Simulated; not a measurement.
# SiH₅ (doublet): one geometry, many settings at distance H1–H2 along a hydrogen transfer = 0.837 Å

Aim: run SiH₅ (doublet) at one geometry under a spread of methods and options, and see what each costs and gives.

The runs use an electronic-structure code, Gaussian basis; the settings change from run to run.

5 further runs of the same task are left out: 2 that didn't finish, 3 set aside as unsound or not needed.

**1. The system**

The geometry derives from fragments relaxed apart (PBE0/def2-TZVP) and kept rigid, so it is no stationary point. A hydrogen atom is moved between rigid fragments.

6 atoms, charge 0, spin multiplicity 2.

Atoms are counted from 1 here; the program's logs count them from 0.

Bond lengths: H1–H2 0.837 Å, Si3–H4 1.486 Å, Si3–H5 1.486 Å, Si3–H6 1.486 Å. Angles: H4–Si3–H5 111.3°, H4–Si3–H6 111.3°, H5–Si3–H6 111.3°.

**2. MRCISD+Q(relaxed)(5,5)/6-31G**

Contents of in.yaml:

```yaml
crystal:
  periodic: [false, false, false]
  atoms:
    - {symbol: H, position_ang: [-2.726199, 0.000000, -0.000001]}
    - {symbol: H, position_ang: [-1.889199, 0.000000, -0.000001]}
    - {symbol: Si, position_ang: [0.105801, 0.000000, 0.000000]}
    - {symbol: H, position_ang: [0.555775, -1.416253, 0.000000]}
    - {symbol: H, position_ang: [0.555776, 0.708126, -1.226511]}
    - {symbol: H, position_ang: [0.555774, 0.708127, 1.226511]}
basis:
  gaussian: {orbitals: 6-31G}
magnetization: {spin_polarized: false, initial_magnetization: 1}
correlation: {method: fic_mrcisd_q_relaxed, electrons: all, active_space: {window: {electrons: 5, orbitals: 5}, states: [{multiplicity: 2, weights: [0.5, 1, 0.5]}], root: 1}}
```

Launch:

```console
dft run in.yaml --threads 1 --pin off --events-out ev --progress --plain --max-ram 2393MiB
```

What it wrote:

```text
Functional definition: HF
  name "HF"
  cite "Fock, Z. Phys. 61, 126 (1930) doi:10.1007/BF01340294"
  parent pbe
  exchange = exact_x
  correlation = 0
505 factors; integrals over basis functions are off by at most 1.2e-7 eV
mean field evaluation 1: about -7936.1133 eV, gradient 7.6e0 eV
mean field evaluation 2: about -7936.1150 eV, gradient 7.6e0 eV
mean field evaluation 4: about -7936.5608 eV, gradient 3.7e-1 eV
mean field evaluation 8: about -7936.5640 eV, gradient 2.2e-6 eV
mean field -7936.56397640 eV, -291.6633465363 hartree, gradient 8.7e-6 eV, S^2 0.750000; 0 other end points of the search recorded, 0 dependent functions left out
reference -7936.56397640 eV, -291.6633465363 hartree; 10, 9 occupied and 13, 14 virtual orbitals, 505 factors
state -7937.01792892 eV, -291.6800289836 hartree
state -7931.18874680 eV, -291.4658104921 hartree
state -7930.75512908 eV, -291.4498753347 hartree
contracted CI cycle   1: correlation 0.00000000 eV, 0.0000000000 hartree, residual 1.13e1 eV
contracted CI cycle   2: correlation -2.14727750 eV, -0.0789109926 hartree, residual 2.57e0 eV
contracted CI cycle   3: correlation -2.25968267 eV, -0.0830418064 hartree, residual 6.81e-1 eV
contracted CI cycle   4: correlation -2.26911266 eV, -0.0833883522 hartree, residual 2.37e-1 eV
contracted CI cycle   5: correlation -2.27050284 eV, -0.0834394402 hartree, residual 1.04e-1 eV
contracted CI cycle   6: correlation -2.27077755 eV, -0.0834495357 hartree, residual 4.26e-2 eV
contracted CI cycle   7: correlation -2.27081985 eV, -0.0834510903 hartree, residual 1.52e-2 eV
contracted CI cycle   8: correlation -2.27082458 eV, -0.0834512640 hartree, residual 5.31e-3 eV
contracted CI cycle   9: correlation -2.27082515 eV, -0.0834512850 hartree, residual 1.85e-3 eV
state -7937.01792892 eV, -291.6800289836 hartree; corrected -7939.42764720 eV, -291.7685844972 hartree
contracted CI cycle   1: correlation 0.00000000 eV, 0.0000000000 hartree, residual 1.12e1 eV
contracted CI cycle   2: correlation -2.13429593 eV, -0.0784339288 hartree, residual 2.59e0 eV
contracted CI cycle   3: correlation -2.24948294 eV, -0.0826669735 hartree, residual 7.35e-1 eV
contracted CI cycle   4: correlation -2.26058576 eV, -0.0830749942 hartree, residual 2.59e-1 eV
contracted CI cycle   5: correlation -2.26247632 eV, -0.0831444713 hartree, residual 1.31e-1 eV
contracted CI cycle   6: correlation -2.26306473 eV, -0.0831660949 hartree, residual 8.06e-2 eV
contracted CI cycle   7: correlation -2.26331055 eV, -0.0831751286 hartree, residual 5.05e-2 eV
contracted CI cycle   8: correlation -2.26337517 eV, -0.0831775033 hartree, residual 2.05e-2 eV
contracted CI cycle   9: correlation -2.26338675 eV, -0.0831779290 hartree, residual 9.39e-3 eV
contracted CI cycle  10: correlation -2.26338885 eV, -0.0831780061 hartree, residual 4.02e-3 eV
contracted CI cycle  11: correlation -2.26338927 eV, -0.0831780216 hartree, residual 1.91e-3 eV
state -7931.18874680 eV, -291.4658104921 hartree; corrected -7933.59070189 eV, -291.5540807137 hartree
contracted CI cycle   1: correlation 0.00000000 eV, 0.0000000000 hartree, residual 1.11e1 eV
contracted CI cycle   2: correlation -2.19303891 eV, -0.0805926933 hartree, residual 2.48e0 eV
contracted CI cycle   3: correlation -2.29941526 eV, -0.0845019521 hartree, residual 7.62e-1 eV
contracted CI cycle   4: correlation -2.31179788 eV, -0.0849570052 hartree, residual 2.95e-1 eV
contracted CI cycle   5: correlation -2.31445415 eV, -0.0850546212 hartree, residual 1.79e-1 eV
contracted CI cycle   6: correlation -2.31545729 eV, -0.0850914858 hartree, residual 1.23e-1 eV
contracted CI cycle   7: correlation -2.31614168 eV, -0.0851166368 hartree, residual 1.07e-1 eV
contracted CI cycle   8: correlation -2.31652262 eV, -0.0851306361 hartree, residual 6.04e-2 eV
contracted CI cycle   9: correlation -2.31662746 eV, -0.0851344890 hartree, residual 2.84e-2 eV
contracted CI cycle  10: correlation -2.31664617 eV, -0.0851351766 hartree, residual 1.10e-2 eV
contracted CI cycle  11: correlation -2.31664930 eV, -0.0851352914 hartree, residual 4.77e-3 eV
contracted CI cycle  12: correlation -2.31664988 eV, -0.0851353127 hartree, residual 1.83e-3 eV
state -7930.75512908 eV, -291.4498753347 hartree; corrected -7933.22230364 eV, -291.5405423277 hartree
Total energy: -7933.59070189 eV, -291.5540807137 hartree
```

It took 2.2 s on 1 thread of Arm Neoverse V2, shared host.

From the report: 100 determinants; active occupations (of the averaged states) 1.97, 1.65, 0.90, 0.44, 0.04.

**3. NEVPT2(7,5)/6-31G***

in.yaml, as its differences from that of step 2:

```diff
@@ -10,4 +10,6 @@
 basis:
-  gaussian: {orbitals: 6-31G}
+  gaussian: {orbitals: "6-31G*"}
 magnetization: {spin_polarized: false, initial_magnetization: 1}
-correlation: {method: fic_mrcisd_q_relaxed, electrons: all, active_space: {window: {electrons: 5, orbitals: 5}, states: [{multiplicity: 2, weights: [0.5, 1, 0.5]}], root: 1}}
+correlation: {method: sc_nevpt2, electrons: outside_noble_gas, active_space: {window: {electrons: 7, orbitals: 5}}}
+scf: {lower_state_search: off}
+output: {forces: true}
```

The command is unchanged.

What it wrote:

```text
Functional definition: HF
  name "HF"
  cite "Fock, Z. Phys. 61, 126 (1930) doi:10.1007/BF01340294"
  parent pbe
  exchange = exact_x
  correlation = 0
these checks for a lower state are left out or cut short: stability, starts, cluster_reference, orbital_swaps, neighbouring_geometries, increment
325 factors; integrals over basis functions are off by at most 8.3e-4 eV
mean field evaluation 1: about -7937.0001 eV, gradient 8.9e0 eV
mean field evaluation 2: about -7937.0216 eV, gradient 9.0e0 eV
mean field evaluation 4: about -7937.6200 eV, gradient 4.8e-1 eV
mean field evaluation 8: about -7937.6244 eV, gradient 4.0e-2 eV
mean field -7937.62446648 eV, -291.7023188280 hartree, gradient 8.9e-7 eV, S^2 0.750000; 0 other end points of the search recorded, 0 dependent functions left out
reference -7937.62446648 eV, -291.7023188280 hartree; 10, 9 occupied and 19, 20 virtual orbitals, 325 factors
state -7938.01555466 eV, -291.7166910537 hartree
state -7938.01555466 eV, -291.7166910537 hartree; corrected -7940.06927227 eV, -291.7921637837 hartree
WARN: 1 active orbitals are nearly empty or full. The corrections depend on them more than the energy does, and are more stable in an active space without them
the calculation of the forces begins
Total energy: -7940.06927227 eV, -291.7921637837 hartree
Atom 0 at    -2.726199     0.000000    -0.000001 Å, force     1.270816     0.001948     0.000001 eV/Å
Atom 1 at    -1.889199     0.000000    -0.000001 Å, force    -2.086607    -0.002959    -0.000001 eV/Å
Atom 2 at     0.105801     0.000000     0.000000 Å, force     0.639148     0.297129     0.000000 eV/Å
Atom 3 at     0.555775    -1.416253     0.000000 Å, force     0.121421    -0.229339     0.000000 eV/Å
Atom 4 at     0.555776     0.708126    -1.226511 Å, force     0.027611    -0.033389     0.046057 eV/Å
Atom 5 at     0.555774     0.708127     1.226511 Å, force     0.027611    -0.033389    -0.046057 eV/Å
Dipole moment:     0.004442    -0.008165     0.000000 e Å
Checks for a lower state left out: stability, starts, cluster_reference, orbital_swaps, neighbouring_geometries, increment
```

It took 0.42 s on 1 thread of Arm Neoverse V2, shared host.

From the report: 50 determinants; active occupations 2.00, 2.00, 1.98, 1.00, 0.02. The report marks this result as in doubt.

**4. BCCD on ROHF/6-31G**

in.yaml, as its differences from that of step 3:

```diff
@@ -10,6 +10,4 @@
 basis:
-  gaussian: {orbitals: "6-31G*"}
+  gaussian: {orbitals: 6-31G}
 magnetization: {spin_polarized: false, initial_magnetization: 1}
-correlation: {method: sc_nevpt2, electrons: outside_noble_gas, active_space: {window: {electrons: 7, orbitals: 5}}}
-scf: {lower_state_search: off}
-output: {forces: true}
+correlation: {method: bccd, electrons: outside_noble_gas}
```

Launched as before.

What it wrote:

```text
Functional definition: HF
  name "HF"
  cite "Fock, Z. Phys. 61, 126 (1930) doi:10.1007/BF01340294"
  parent pbe
  exchange = exact_x
  correlation = 0
300 factors; integrals over basis functions are off by at most 7.8e-4 eV
mean field evaluation 1: about -7936.1135 eV, gradient 7.6e0 eV
mean field evaluation 2: about -7936.1149 eV, gradient 7.6e0 eV
mean field evaluation 4: about -7936.5608 eV, gradient 3.7e-1 eV
mean field evaluation 8: about -7936.5639 eV, gradient 2.1e-6 eV
mean field -7936.56386600 eV, -291.6633424792 hartree, gradient 8.5e-6 eV, S^2 0.750000; 0 other end points of the search recorded, 0 dependent functions left out
mean field evaluation 16: about -7936.1195 eV, gradient 6.3e0 eV
5 core orbitals not correlated: weight in the atoms' cores, before any rotation towards them, 1.000 or more for the frozen orbitals, at most 0.000 for the correlated occupied ones
reference -7936.56386600 eV, -291.6633424792 hartree; 5, 4 occupied and 13, 14 virtual orbitals, 300 factors
second order -1.88672588 eV of doubles, -0.04370027 eV of singles
cycle   1  -2.45707289 eV  change   -5.2e-1 eV  update   6.0e-2
cycle   2  -2.70787956 eV  change   -2.5e-1 eV  update   2.6e-2
cycle   3  -2.71058581 eV  change   -2.7e-3 eV  update   6.4e-3
cycle   4  -2.71180702 eV  change   -1.2e-3 eV  update   2.4e-3
cycle   5  -2.71086087 eV  change    9.5e-4 eV  update   7.5e-4
cycle   6  -2.71091153 eV  change   -5.1e-5 eV  update   2.8e-4
cycle   7  -2.71107095 eV  change   -1.6e-4 eV  update   8.1e-5
cycle   8  -2.71103311 eV  change    3.8e-5 eV  update   3.1e-5
cycle   9  -2.71101089 eV  change    2.2e-5 eV  update   1.3e-5
cycle  10  -2.71101810 eV  change   -7.2e-6 eV  update   4.0e-6
Total energy: -7939.27488409 eV, -291.7629705566 hartree
```

Run time: 0.36 s. Hardware: 1 thread of Arm Neoverse V2, shared host.

From the report: correlation -2.7110 eV; largest double amplitude 0.04.

**5. CCSD/def2-SVP**

in.yaml, as its differences from that of step 4:

```diff
@@ -10,4 +10,5 @@
 basis:
-  gaussian: {orbitals: 6-31G}
+  gaussian: {orbitals: def2-SVP}
 magnetization: {spin_polarized: false, initial_magnetization: 1}
-correlation: {method: bccd, electrons: outside_noble_gas}
+hamiltonian: {xc: {name: PBE}}
+correlation: {method: ccsd, electrons: outside_noble_gas}
```

The command is unchanged.

What it wrote:

```text
Functional definition: PBE
  name "PBE"
  cite "Perdew, Burke & Ernzerhof, Phys. Rev. Lett. 77, 3865 (1996) doi:10.1103/PhysRevLett.77.3865"
  parent pbe
  parameter kappa = 0.804
  parameter beta = 0.06672455060314922
  exchange = pbe_x(kappa = kappa, mu = beta*pi^2/3)
  correlation = pbe_c(beta = beta)
429 factors; integrals over basis functions are off by at most 1.1e-3 eV
mean field evaluation 1: about -7948.4936 eV, gradient 1.2e1 eV
mean field evaluation 2: about -7948.4934 eV, gradient 1.2e1 eV
mean field evaluation 4: about -7949.1479 eV, gradient 8.0e-1 eV
mean field evaluation 8: about -7949.1511 eV, gradient 8.0e-3 eV
mean field -7949.15108232 eV, -292.1259141471 hartree, gradient 1.8e-6 eV, S^2 0.750000; 0 other end points of the search recorded, 0 dependent functions left out
mean field evaluation 16: about -7935.1210 eV, gradient 7.7e0 eV
5 core orbitals not correlated: weight in the atoms' cores, before any rotation towards them, 1.000 or more for the frozen orbitals, at most 0.000 for the correlated occupied ones
reference -7935.39228527 eV, -291.6202876815 hartree; 5, 4 occupied and 33, 34 virtual orbitals, 429 factors
second order -3.64314432 eV of doubles, -0.26974906 eV of singles
cycle   1  -4.52787007 eV  change   -6.2e-1 eV  update   5.4e-2
cycle   2  -4.74139004 eV  change   -2.1e-1 eV  update   1.8e-2
cycle   3  -4.75177345 eV  change   -1.0e-2 eV  update   4.0e-3
cycle   4  -4.75258281 eV  change   -8.1e-4 eV  update   1.5e-3
cycle   5  -4.75229014 eV  change    2.9e-4 eV  update   5.4e-4
cycle   6  -4.75228848 eV  change    1.7e-6 eV  update   1.8e-4
cycle   7  -4.75234377 eV  change   -5.5e-5 eV  update   5.9e-5
cycle   8  -4.75235466 eV  change   -1.1e-5 eV  update   2.1e-5
cycle   9  -4.75235106 eV  change    3.6e-6 eV  update   6.7e-6
Total energy: -7940.14463633 eV, -291.7949333618 hartree
```

It took 1.1 s on 1 thread of Arm Neoverse V2, shared host.

From the report: correlation -4.7524 eV; T1 0.025; largest double amplitude 0.03. The orbitals are Kohn-Sham ones, so correlation energy and T1 don't compare with those on Hartree-Fock orbitals.

**6. The runs in one table**

Where basis and cores are those of an earlier FCI/6-31G run (-7939.3120 eV), and the state is the same kind, the miss against it is given. † marks a result that the program doubts.

```csv
level,correlated,functions,energy (eV),from FCI (meV),time
"MRCISD+Q(relaxed)(5,5)/6-31G (excited root 1 of an average)",all,23,-7933.5907,,2.2 s
"NEVPT2(7,5)/6-31G* †",outside noble gas,29,-7940.0693,,0.42 s
BCCD on ROHF/6-31G,outside noble gas,23,-7939.2749,37.1,0.36 s
CCSD/def2-SVP (on PBE orbitals),outside noble gas,43,-7940.1446,,1.1 s
```

**7. Results**

| quantity | value |
| --- | --- |
| runs | 4 |
| quickest | BCCD on ROHF/6-31G, 0.36 s |
| slowest | MRCISD+Q(relaxed)(5,5)/6-31G (excited root 1 of an average), 2.2 s |

Total energies in different bases, with other cores or another treatment of relativity can't be set against each other. MRCISD+Q(relaxed)(5,5)/6-31G (excited root 1 of an average) took 6 times as long as BCCD on ROHF/6-31G; the jobs differ in more than the method.
